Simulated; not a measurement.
# MgH2 (triplet): PBE, BLYP, revPBE, r2SCAN over a scan of the angle H2–Mg1–H3, aug-cc-pVTZ, part 2 of 3

Gaussian basis; aug-cc-pVTZ, all electrons in the functionals. Earlier steps stand in the parts before.

### Step 14. BLYP, 123.9°

File in.yaml:

```yaml
crystal:
  periodic: [false, false, false]
  atoms:
    - {symbol: Mg, position_ang: [0.000000, 0.000000, -0.071924]}
    - {symbol: H, position_ang: [0.000000, 1.762466, 0.867170]}
    - {symbol: H, position_ang: [0.000000, -1.762466, 0.867170]}
basis:
  gaussian: {orbitals: aug-cc-pVTZ}
magnetization: {spin_polarized: true, initial_magnetization: 2}
hamiltonian: {xc: {name: BLYP}}
```

On the command line:

```
> dft run in.yaml --threads 1 --pin off --events-out ev --progress --plain --max-ram 2393MiB
```

Log, shortened:

```text
Functional definition: BLYP
  name "BLYP"
  cite "Becke, Phys. Rev. A 38, 3098 (1988) doi:10.1103/PhysRevA.38.3098"
  cite "Lee, Yang & Parr, Phys. Rev. B 37, 785 (1988) doi:10.1103/PhysRevB.37.785"
[...]
476 factors; their error is unknown
[...]
mean field -5472.84044845 eV, -201.1231768561 hartree, gradient 1.3e-5 eV, S^2 2.013657; 0 other end points of the search recorded, 0 dependent functions left out
reference -5472.84077377 eV, -201.1231888114 hartree; 8, 6 occupied and 88, 90 virtual orbitals, 476 factors
Total energy: -5472.84077377 eV, -201.1231888114 hartree
```

Run time: 1.4 s. Hardware: 1 thread of INTEL XEON PLATINUM 8581C at 2.10GHz, shared host.

From the report: ⟨S²⟩ of the determinant 2.014 (pure triplet: 2.00).

From 23.7°: +1.058 eV.

### Step 15. BLYP, 137.6°

File in.yaml:

```yaml
crystal:
  periodic: [false, false, false]
  atoms:
    - {symbol: Mg, position_ang: [0.000000, 0.000000, -0.055311]}
    - {symbol: H, position_ang: [0.000000, 1.861891, 0.666869]}
    - {symbol: H, position_ang: [0.000000, -1.861891, 0.666869]}
basis:
  gaussian: {orbitals: aug-cc-pVTZ}
magnetization: {spin_polarized: true, initial_magnetization: 2}
hamiltonian: {xc: {name: BLYP}}
```

Launched as before.

Log, shortened:

```text
Functional definition: BLYP
  name "BLYP"
  cite "Becke, Phys. Rev. A 38, 3098 (1988) doi:10.1103/PhysRevA.38.3098"
  cite "Lee, Yang & Parr, Phys. Rev. B 37, 785 (1988) doi:10.1103/PhysRevB.37.785"
[...]
476 factors; their error is unknown
[...]
mean field -5472.65987293 eV, -201.1165408280 hartree, gradient 7.4e-5 eV, S^2 2.013958; 0 other end points of the search recorded, 0 dependent functions left out
reference -5472.66020422 eV, -201.1165530027 hartree; 8, 6 occupied and 88, 90 virtual orbitals, 476 factors
Total energy: -5472.66020422 eV, -201.1165530027 hartree
```

Run time: 1.5 s. Hardware: 1 thread of INTEL XEON PLATINUM 8581C at 2.10GHz, shared host.

From the report: ⟨S²⟩ of the determinant 2.014 (pure triplet: 2.00).

From 23.7°: +1.239 eV.

### Step 16. BLYP, 157.8°

File in.yaml:

```yaml
crystal:
  periodic: [false, false, false]
  atoms:
    - {symbol: Mg, position_ang: [0.000000, 0.000000, -0.029446]}
    - {symbol: H, position_ang: [0.000000, 1.959684, 0.355028]}
    - {symbol: H, position_ang: [0.000000, -1.959684, 0.355028]}
basis:
  gaussian: {orbitals: aug-cc-pVTZ}
magnetization: {spin_polarized: true, initial_magnetization: 2}
hamiltonian: {xc: {name: BLYP}}
```

Same command.

Log, shortened:

```text
Functional definition: BLYP
  name "BLYP"
  cite "Becke, Phys. Rev. A 38, 3098 (1988) doi:10.1103/PhysRevA.38.3098"
  cite "Lee, Yang & Parr, Phys. Rev. B 37, 785 (1988) doi:10.1103/PhysRevB.37.785"
[...]
476 factors; their error is unknown
[...]
mean field -5472.39295916 eV, -201.1067319281 hartree, gradient 2.6e-5 eV, S^2 2.011499; 0 other end points of the search recorded, 0 dependent functions left out
reference -5472.39329719 eV, -201.1067443502 hartree; 8, 6 occupied and 88, 90 virtual orbitals, 476 factors
Total energy: -5472.39329719 eV, -201.1067443502 hartree
```

Run time: 1.4 s. Hardware: 1 thread of INTEL XEON PLATINUM 8581C at 2.10GHz, shared host.

From the report: ⟨S²⟩ of the determinant 2.011 (pure triplet: 2.00).

From 23.7°: +1.506 eV.

### Step 17. BLYP, 180.0°

File in.yaml:

```yaml
crystal:
  periodic: [false, false, false]
  atoms:
    - {symbol: Mg, position_ang: [0.000000, 0.000000, 0.000000]}
    - {symbol: H, position_ang: [0.000000, 0.000000, -1.997044]}
    - {symbol: H, position_ang: [0.000000, 0.000000, 1.997044]}
basis:
  gaussian: {orbitals: aug-cc-pVTZ}
magnetization: {spin_polarized: true, initial_magnetization: 2}
hamiltonian: {xc: {name: BLYP}}
```

Same command.

Log, shortened:

```text
Functional definition: BLYP
  name "BLYP"
  cite "Becke, Phys. Rev. A 38, 3098 (1988) doi:10.1103/PhysRevA.38.3098"
  cite "Lee, Yang & Parr, Phys. Rev. B 37, 785 (1988) doi:10.1103/PhysRevB.37.785"
[...]
476 factors; their error is unknown
[...]
mean field -5472.23333619 eV, -201.1008658920 hartree, gradient 1.2e-5 eV, S^2 2.004444; 3 other end points of the search recorded, 0 dependent functions left out
reference -5472.23367682 eV, -201.1008784097 hartree; 8, 6 occupied and 88, 90 virtual orbitals, 476 factors
Total energy: -5472.23367682 eV, -201.1008784097 hartree
```

It took 3.4 s on 1 thread of INTEL XEON PLATINUM 8581C at 2.10GHz, shared host.

From the report: ⟨S²⟩ of the determinant 2.004 (pure triplet: 2.00).

From 23.7°: +1.665 eV.

### Step 18. revPBE, 23.7°

File in.yaml:

```yaml
crystal:
  periodic: [false, false, false]
  atoms:
    - {symbol: Mg, position_ang: [0.000000, 0.000000, -0.149686]}
    - {symbol: H, position_ang: [0.000000, 0.410416, 1.804730]}
    - {symbol: H, position_ang: [0.000000, -0.410416, 1.804730]}
basis:
  gaussian: {orbitals: aug-cc-pVTZ}
magnetization: {spin_polarized: true, initial_magnetization: 2}
hamiltonian: {xc: {name: revPBE}}
```

Launched as before.

Log, shortened:

```text
Functional definition: revPBE
  name "revPBE"
  cite "Zhang & Yang, Phys. Rev. Lett. 80, 890 (1998) doi:10.1103/PhysRevLett.80.890"
  cite "Perdew, Burke & Ernzerhof, Phys. Rev. Lett. 77, 3865 (1996) doi:10.1103/PhysRevLett.77.3865"
[...]
476 factors; their error is unknown
[...]
mean field -5472.87692279 eV, -201.1245172632 hartree, gradient 2.4e-5 eV, S^2 2.000504; 4 other end points of the search recorded, 0 dependent functions left out
reference -5472.87699578 eV, -201.1245199457 hartree; 8, 6 occupied and 88, 90 virtual orbitals, 476 factors
Total energy: -5472.87699578 eV, -201.1245199457 hartree
```

It took 2.5 s on 1 thread of INTEL XEON PLATINUM 8581C at 2.10GHz, shared host.

From the report: ⟨S²⟩ of the determinant 2.001 (pure triplet: 2.00).

### Step 19. revPBE, 70.2°

File in.yaml:

```yaml
crystal:
  periodic: [false, false, false]
  atoms:
    - {symbol: Mg, position_ang: [0.000000, 0.000000, -0.125137]}
    - {symbol: H, position_ang: [0.000000, 1.148311, 1.508744]}
    - {symbol: H, position_ang: [0.000000, -1.148311, 1.508744]}
basis:
  gaussian: {orbitals: aug-cc-pVTZ}
magnetization: {spin_polarized: true, initial_magnetization: 2}
hamiltonian: {xc: {name: revPBE}}
```

Same command.

Log, shortened:

```text
Functional definition: revPBE
  name "revPBE"
  cite "Zhang & Yang, Phys. Rev. Lett. 80, 890 (1998) doi:10.1103/PhysRevLett.80.890"
  cite "Perdew, Burke & Ernzerhof, Phys. Rev. Lett. 77, 3865 (1996) doi:10.1103/PhysRevLett.77.3865"
[...]
476 factors; their error is unknown
[...]
mean field -5472.23669492 eV, -201.1009893230 hartree, gradient 5.5e-6 eV, S^2 2.009342; 0 other end points of the search recorded, 0 dependent functions left out
reference -5472.23677067 eV, -201.1009921067 hartree; 8, 6 occupied and 88, 90 virtual orbitals, 476 factors
Total energy: -5472.23677067 eV, -201.1009921067 hartree
```

It took 1.1 s on 1 thread of INTEL XEON PLATINUM 8581C at 2.10GHz, shared host.

From the report: ⟨S²⟩ of the determinant 2.009 (pure triplet: 2.00).

From 23.7°: +0.640 eV.

### Step 20. revPBE, 86.3°

File in.yaml:

```yaml
crystal:
  periodic: [false, false, false]
  atoms:
    - {symbol: Mg, position_ang: [0.000000, 0.000000, -0.111588]}
    - {symbol: H, position_ang: [0.000000, 1.365799, 1.345387]}
    - {symbol: H, position_ang: [0.000000, -1.365799, 1.345387]}
basis:
  gaussian: {orbitals: aug-cc-pVTZ}
magnetization: {spin_polarized: true, initial_magnetization: 2}
hamiltonian: {xc: {name: revPBE}}
```

The command is unchanged.

Log, shortened:

```text
Functional definition: revPBE
  name "revPBE"
  cite "Zhang & Yang, Phys. Rev. Lett. 80, 890 (1998) doi:10.1103/PhysRevLett.80.890"
  cite "Perdew, Burke & Ernzerhof, Phys. Rev. Lett. 77, 3865 (1996) doi:10.1103/PhysRevLett.77.3865"
[...]
476 factors; their error is unknown
[...]
mean field -5472.07428703 eV, -201.0950209432 hartree, gradient 1.4e-5 eV, S^2 2.011290; 0 other end points of the search recorded, 0 dependent functions left out
reference -5472.07436342 eV, -201.0950237505 hartree; 8, 6 occupied and 88, 90 virtual orbitals, 476 factors
Total energy: -5472.07436342 eV, -201.0950237505 hartree
```

It took 1.1 s on 1 thread of INTEL XEON PLATINUM 8581C at 2.10GHz, shared host.

From the report: ⟨S²⟩ of the determinant 2.011 (pure triplet: 2.00).

From 23.7°: +0.803 eV.

### Step 21. revPBE, 101.9°

File in.yaml:

```yaml
crystal:
  periodic: [false, false, false]
  atoms:
    - {symbol: Mg, position_ang: [0.000000, 0.000000, -0.096359]}
    - {symbol: H, position_ang: [0.000000, 1.550897, 1.161775]}
    - {symbol: H, position_ang: [0.000000, -1.550897, 1.161775]}
basis:
  gaussian: {orbitals: aug-cc-pVTZ}
magnetization: {spin_polarized: true, initial_magnetization: 2}
hamiltonian: {xc: {name: revPBE}}
```

The command is unchanged.

Log, shortened:

```text
Functional definition: revPBE
  name "revPBE"
  cite "Zhang & Yang, Phys. Rev. Lett. 80, 890 (1998) doi:10.1103/PhysRevLett.80.890"
  cite "Perdew, Burke & Ernzerhof, Phys. Rev. Lett. 77, 3865 (1996) doi:10.1103/PhysRevLett.77.3865"
[...]
476 factors; their error is unknown
[...]
mean field -5471.90274327 eV, -201.0887168263 hartree, gradient 3.4e-5 eV, S^2 2.012764; 0 other end points of the search recorded, 0 dependent functions left out
reference -5471.90282171 eV, -201.0887197089 hartree; 8, 6 occupied and 88, 90 virtual orbitals, 476 factors
Total energy: -5471.90282171 eV, -201.0887197089 hartree
```

It took 1.2 s on 1 thread of INTEL XEON PLATINUM 8581C at 2.10GHz, shared host.

From the report: ⟨S²⟩ of the determinant 2.013 (pure triplet: 2.00).

From 23.7°: +0.974 eV.

### Step 22. revPBE, 123.9°

File in.yaml:

```yaml
crystal:
  periodic: [false, false, false]
  atoms:
    - {symbol: Mg, position_ang: [0.000000, 0.000000, -0.071924]}
    - {symbol: H, position_ang: [0.000000, 1.762466, 0.867170]}
    - {symbol: H, position_ang: [0.000000, -1.762466, 0.867170]}
basis:
  gaussian: {orbitals: aug-cc-pVTZ}
magnetization: {spin_polarized: true, initial_magnetization: 2}
hamiltonian: {xc: {name: revPBE}}
```

Launched as before.

Log, shortened:

```text
Functional definition: revPBE
  name "revPBE"
  cite "Zhang & Yang, Phys. Rev. Lett. 80, 890 (1998) doi:10.1103/PhysRevLett.80.890"
  cite "Perdew, Burke & Ernzerhof, Phys. Rev. Lett. 77, 3865 (1996) doi:10.1103/PhysRevLett.77.3865"
[...]
476 factors; their error is unknown
[...]
mean field -5471.63481302 eV, -201.0788705712 hartree, gradient 6.0e-5 eV, S^2 2.014489; 0 other end points of the search recorded, 0 dependent functions left out
reference -5471.63489526 eV, -201.0788735935 hartree; 8, 6 occupied and 88, 90 virtual orbitals, 476 factors
Total energy: -5471.63489526 eV, -201.0788735935 hartree
```

Run time: 1.5 s. Hardware: 1 thread of INTEL XEON PLATINUM 8581C at 2.10GHz, shared host.

From the report: ⟨S²⟩ of the determinant 2.014 (pure triplet: 2.00).

From 23.7°: +1.242 eV.

### Step 23. revPBE, 137.6°

File in.yaml:

```yaml
crystal:
  periodic: [false, false, false]
  atoms:
    - {symbol: Mg, position_ang: [0.000000, 0.000000, -0.055311]}
    - {symbol: H, position_ang: [0.000000, 1.861891, 0.666869]}
    - {symbol: H, position_ang: [0.000000, -1.861891, 0.666869]}
basis:
  gaussian: {orbitals: aug-cc-pVTZ}
magnetization: {spin_polarized: true, initial_magnetization: 2}
hamiltonian: {xc: {name: revPBE}}
```

Launched as before.

Log, shortened:

```text
Functional definition: revPBE
  name "revPBE"
  cite "Zhang & Yang, Phys. Rev. Lett. 80, 890 (1998) doi:10.1103/PhysRevLett.80.890"
  cite "Perdew, Burke & Ernzerhof, Phys. Rev. Lett. 77, 3865 (1996) doi:10.1103/PhysRevLett.77.3865"
[...]
476 factors; their error is unknown
[...]
mean field -5471.44970436 eV, -201.0720679533 hartree, gradient 2.7e-5 eV, S^2 2.015194; 0 other end points of the search recorded, 0 dependent functions left out
reference -5471.44978905 eV, -201.0720710659 hartree; 8, 6 occupied and 88, 90 virtual orbitals, 476 factors
Total energy: -5471.44978905 eV, -201.0720710659 hartree
```

Wall time 1.3 s (1 thread of INTEL XEON PLATINUM 8581C at 2.10GHz, shared host).

From the report: ⟨S²⟩ of the determinant 2.015 (pure triplet: 2.00).

From 23.7°: +1.427 eV.

### Step 24. revPBE, 157.8°

File in.yaml:

```yaml
crystal:
  periodic: [false, false, false]
  atoms:
    - {symbol: Mg, position_ang: [0.000000, 0.000000, -0.029446]}
    - {symbol: H, position_ang: [0.000000, 1.959684, 0.355028]}
    - {symbol: H, position_ang: [0.000000, -1.959684, 0.355028]}
basis:
  gaussian: {orbitals: aug-cc-pVTZ}
magnetization: {spin_polarized: true, initial_magnetization: 2}
hamiltonian: {xc: {name: revPBE}}
```

Same command.

Log, shortened:

```text
Functional definition: revPBE
  name "revPBE"
  cite "Zhang & Yang, Phys. Rev. Lett. 80, 890 (1998) doi:10.1103/PhysRevLett.80.890"
  cite "Perdew, Burke & Ernzerhof, Phys. Rev. Lett. 77, 3865 (1996) doi:10.1103/PhysRevLett.77.3865"
[...]
476 factors; their error is unknown
[...]
mean field -5471.16443251 eV, -201.0615844064 hartree, gradient 1.6e-5 eV, S^2 2.013601; 5 other end points of the search recorded, 0 dependent functions left out
reference -5471.16451843 eV, -201.0615875639 hartree; 8, 6 occupied and 88, 90 virtual orbitals, 476 factors
Total energy: -5471.16451843 eV, -201.0615875639 hartree
```

Wall time 3 s (1 thread of INTEL XEON PLATINUM 8581C at 2.10GHz, shared host).

From the report: ⟨S²⟩ of the determinant 2.014 (pure triplet: 2.00).

From 23.7°: +1.712 eV.

### Step 25. revPBE, 180.0°

File in.yaml:

```yaml
crystal:
  periodic: [false, false, false]
  atoms:
    - {symbol: Mg, position_ang: [0.000000, 0.000000, 0.000000]}
    - {symbol: H, position_ang: [0.000000, 0.000000, -1.997044]}
    - {symbol: H, position_ang: [0.000000, 0.000000, 1.997044]}
basis:
  gaussian: {orbitals: aug-cc-pVTZ}
magnetization: {spin_polarized: true, initial_magnetization: 2}
hamiltonian: {xc: {name: revPBE}}
```

The command is unchanged.

Log, shortened:

```text
Functional definition: revPBE
  name "revPBE"
  cite "Zhang & Yang, Phys. Rev. Lett. 80, 890 (1998) doi:10.1103/PhysRevLett.80.890"
  cite "Perdew, Burke & Ernzerhof, Phys. Rev. Lett. 77, 3865 (1996) doi:10.1103/PhysRevLett.77.3865"
[...]
476 factors; their error is unknown
[...]
mean field -5470.97124527 eV, -201.0544849062 hartree, gradient 1.4e-5 eV, S^2 2.003612; 5 other end points of the search recorded, 0 dependent functions left out
reference -5470.97133074 eV, -201.0544880473 hartree; 8, 6 occupied and 88, 90 virtual orbitals, 476 factors
Total energy: -5470.97133074 eV, -201.0544880473 hartree
```

It took 3.2 s on 1 thread of INTEL XEON PLATINUM 8581C at 2.10GHz, shared host.

From the report: ⟨S²⟩ of the determinant 2.004 (pure triplet: 2.00).

From 23.7°: +1.906 eV.

(Continued in part 3 of 3.)

Hardware for the timed runs behind this: one thread of Intel Xeon Platinum 8581C. The machines were shared with other jobs. The program was a development build.
